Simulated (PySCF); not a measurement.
C2H5O2, charge +1, singlet, at the geometry of the source list, with bond 6-5 at 2.0 times its length; TPSS/6-31G (PySCF).

PySCF was given this input:
```python
from pyscf import gto, scf, dft

mol = gto.Mole()
mol.atom = '''
    C    -0.07943100    0.61048000   -0.06917100
    O     0.08695300    1.81600400   -0.06917100
    O    -1.31588000    0.04088400   -0.06917100
    H    -1.94707700    0.78950200   -0.06917100
    C     0.99434500   -0.43682800   -0.06917100
    H     2.94317100    0.53239800   -0.06917100
    H     0.88923000   -1.07243300    0.81257600
    H     0.88923000   -1.07243300   -0.95091800
    H    -1.48613000   -0.72296300    0.55336600
'''
mol.basis = '6-31g'
mol.charge = 1
mol.verbose = 4
mol.build()

mf = dft.RKS(mol)
mf.xc = 'tpss'
mf.DIIS = scf.ADIIS
mf.kernel()
```

Output, abridged:

```
PySCF version 2.14.0

[INPUT] verbose = 4
[INPUT] num. atoms = 9
[INPUT] num. electrons = 32
[INPUT] charge = 1
[INPUT] spin (= nelec alpha-beta = 2S) = 0
[INPUT] symmetry False subgroup None
[INPUT] Mole.unit = angstrom
[INPUT] Symbol           X                Y                Z      unit          X                Y                Z       unit  Magmom
[INPUT]  1 C     -0.079431000000   0.610480000000  -0.069171000000 AA   -0.150102835800   1.153640004524  -0.130714245762 Bohr   0.0
[INPUT]  2 O      0.086953000000   1.816004000000  -0.069171000000 AA    0.164317355709   3.431750201115  -0.130714245762 Bohr   0.0
[INPUT]  3 O     -1.315880000000   0.040884000000  -0.069171000000 AA   -2.486652812793   0.077259562877  -0.130714245762 Bohr   0.0
[INPUT]  4 H     -1.947077000000   0.789502000000  -0.069171000000 AA   -3.679442273440   1.491942554796  -0.130714245762 Bohr   0.0
[INPUT]  5 C      0.994345000000  -0.436828000000  -0.069171000000 AA    1.879039723331  -0.825485283542  -0.130714245762 Bohr   0.0
[INPUT]  6 H      2.943171000000   0.532398000000  -0.069171000000 AA    5.561787127762   1.006086409266  -0.130714245762 Bohr   0.0
[INPUT]  7 H      0.889230000000  -1.072433000000   0.812576000000 AA    1.680401161747  -2.026604656946   1.535546095395 Bohr   0.0
[INPUT]  8 H      0.889230000000  -1.072433000000  -0.950918000000 AA    1.680401161747  -2.026604656946  -1.796974586919 Bohr   0.0
[INPUT]  9 H     -1.486130000000  -0.722963000000   0.553366000000 AA   -2.808378685500  -1.366202068194   1.045710186646 Bohr   0.0

nuclear repulsion = 127.21457164783
number of shells = 30
number of NR pGTOs = 108
number of NR cGTOs = 46
basis = 6-31g
ecp = {}

******** <class 'pyscf.dft.rks.RKS'> ********
method = RKS
initial guess = minao
damping factor = 0
level_shift factor = 0
DIIS = <class 'pyscf.scf.diis.ADIIS'>
diis_start_cycle = 1
diis_space = 8
diis_damp = 0
SCF conv_tol = 1e-09
SCF conv_tol_grad = None
SCF max_cycles = 50
direct_scf = True
direct_scf_tol = 1e-13
XC library pyscf.dft.libxc version 7.1.2
    S. Lehtola, C. Steigemann, M. J. T. Oliveira, and M. A. L. Marques,  SoftwareX 7, 1–5 (2018)
XC functionals = tpss
    J. Tao, J. P. Perdew, V. N. Staroverov, and G. E. Scuseria,  Phys. Rev. Lett. 91, 146401 (2003)
    J. P. Perdew, J. Tao, V. N. Staroverov, and G. E. Scuseria,  J. Chem. Phys. 120, 6898 (2004)
    J. Tao, J. P. Perdew, V. N. Staroverov, and G. E. Scuseria,  Phys. Rev. Lett. 91, 146401 (2003)
    J. P. Perdew, J. Tao, V. N. Staroverov, and G. E. Scuseria,  J. Chem. Phys. 120, 6898 (2004)
radial grids:
    Treutler-Ahlrichs [JCP 102, 346 (1995); DOI:10.1063/1.469408] (M4) radial grids

becke partition: Becke, JCP 88, 2547 (1988); DOI:10.1063/1.454033
pruning grids: <function nwchem_prune>
grids dens level: 3
symmetrized grids: False
atomic radii adjust function: <function treutler_atomic_radii_adjust>
small_rho_cutoff = 0
Set gradient conv threshold to 3.16228e-05
Initial guess from minao.
tot grids = 105440
init E= -229.956707869692
  HOMO = -0.278110149443064  LUMO = -0.150389562453572  gap/eV = 3.47545
cycle= 1 E= -228.908593047476  delta_E= 1.05  |g|= 0.953  |ddm|= 2.78
  HOMO = -0.349840182172554  LUMO = -0.276768574179944  gap/eV = 1.98838
cycle= 2 E= -226.438427634649  delta_E= 2.47  |g|= 2.97  |ddm|= 4.84
  HOMO = -0.412673817579121  LUMO = -0.297924253958149  gap/eV = 3.12249
cycle= 3 E= -228.857873137729  delta_E= -2.42  |g|= 1.13  |ddm|= 3.53
  HOMO = -0.43663587737722  LUMO = -0.309450987340864  gap/eV = 3.46088
cycle= 4 E= -229.125522329099  delta_E= -0.268  |g|= 0.0423  |ddm|= 1.01
  HOMO = -0.44424226452705  LUMO = -0.317164441088959  gap/eV = 3.45796
cycle= 5 E= -229.122841196806  delta_E= 0.00268  |g|= 0.0902  |ddm|= 0.15
  HOMO = -0.444341568400284  LUMO = -0.316403235051991  gap/eV = 3.48138
cycle= 6 E= -229.126018930807  delta_E= -0.00318  |g|= 0.0243  |ddm|= 0.0898
  HOMO = -0.440839348286533  LUMO = -0.312980285998543  gap/eV = 3.47922
cycle= 7 E= -229.125887467734  delta_E= 0.000131  |g|= 0.036  |ddm|= 0.0457
  HOMO = -0.441035347033409  LUMO = -0.313180878136523  gap/eV = 3.47910
cycle= 8 E= -229.126015417417  delta_E= -0.000128  |g|= 0.0205  |ddm|= 0.0423
  HOMO = -0.441150394510371  LUMO = -0.313553555731616  gap/eV = 3.47209
cycle= 9 E= -229.126106659616  delta_E= -9.12e-05  |g|= 0.0115  |ddm|= 0.0319
  HOMO = -0.442139020128901  LUMO = -0.314103918042242  gap/eV = 3.48401
cycle= 10 E= -229.126111929979  delta_E= -5.27e-06  |g|= 0.0125  |ddm|= 0.023
  HOMO = -0.441728527593166  LUMO = -0.313985109596312  gap/eV = 3.47608
cycle= 11 E= -229.126137444623  delta_E= -2.55e-05  |g|= 0.01  |ddm|= 0.0185
  HOMO = -0.441619195670984  LUMO = -0.313816083228407  gap/eV = 3.47770
cycle= 12 E= -229.126154702269  delta_E= -1.73e-05  |g|= 0.00453  |ddm|= 0.0119
  HOMO = -0.441621670428974  LUMO = -0.313859001870793  gap/eV = 3.47660
cycle= 13 E= -229.126157206297  delta_E= -2.5e-06  |g|= 0.00299  |ddm|= 0.0061
  HOMO = -0.441669560855395  LUMO = -0.31387117236272  gap/eV = 3.47757
cycle= 14 E= -229.12615872971  delta_E= -1.52e-06  |g|= 0.00113  |ddm|= 0.00318
  HOMO = -0.441586743174487  LUMO = -0.313840561938557  gap/eV = 3.47615
cycle= 15 E= -229.126157344087  delta_E= 1.39e-06  |g|= 0.00208  |ddm|= 0.00296
  HOMO = -0.441621559853596  LUMO = -0.313851252815744  gap/eV = 3.47681
cycle= 16 E= -229.126158857478  delta_E= -1.51e-06  |g|= 0.000918  |ddm|= 0.00186
  HOMO = -0.441635512228384  LUMO = -0.313853428589582  gap/eV = 3.47713
cycle= 17 E= -229.126158936334  delta_E= -7.89e-08  |g|= 0.000621  |ddm|= 0.00112
  HOMO = -0.441647637265536  LUMO = -0.31386073403656  gap/eV = 3.47726
cycle= 18 E= -229.126158947225  delta_E= -1.09e-08  |g|= 0.000493  |ddm|= 0.000991
  HOMO = -0.441636240832369  LUMO = -0.31385864016808  gap/eV = 3.47701
cycle= 19 E= -229.126159016364  delta_E= -6.91e-08  |g|= 0.000256  |ddm|= 0.000607
  HOMO = -0.44164320998337  LUMO = -0.313856347245787  gap/eV = 3.47726
cycle= 20 E= -229.126159011152  delta_E= 5.21e-09  |g|= 0.000304  |ddm|= 0.000542
  HOMO = -0.441640402504401  LUMO = -0.313857909178094  gap/eV = 3.47714
cycle= 21 E= -229.126159032832  delta_E= -2.17e-08  |g|= 7.52e-05  |ddm|= 0.000306
  HOMO = -0.441637914974874  LUMO = -0.313856757616956  gap/eV = 3.47710
cycle= 22 E= -229.126159028287  delta_E= 4.54e-09  |g|= 0.000138  |ddm|= 0.000193
  HOMO = -0.441639090716289  LUMO = -0.313857138097613  gap/eV = 3.47712
cycle= 23 E= -229.126159032932  delta_E= -4.65e-09  |g|= 7.71e-05  |ddm|= 7.6e-05
  HOMO = -0.441639418369278  LUMO = -0.31385770391388  gap/eV = 3.47712
cycle= 24 E= -229.126159034184  delta_E= -1.25e-09  |g|= 2.97e-05  |ddm|= 8.03e-05
  HOMO = -0.441639780654981  LUMO = -0.313857386427231  gap/eV = 3.47714
cycle= 25 E= -229.126159034072  delta_E= 1.12e-10  |g|= 3.82e-05  |ddm|= 5.72e-05
  HOMO = -0.441639509974012  LUMO = -0.313857493756559  gap/eV = 3.47713
cycle= 26 E= -229.126159034321  delta_E= -2.48e-10  |g|= 1.24e-05  |ddm|= 2.68e-05
  HOMO = -0.441640297515533  LUMO = -0.313857838015875  gap/eV = 3.47714
Extra cycle  E= -229.126159033562  delta_E= 7.59e-10  |g|= 4.95e-05  |ddm|= 5.88e-05
converged SCF energy = -229.126159033562
```
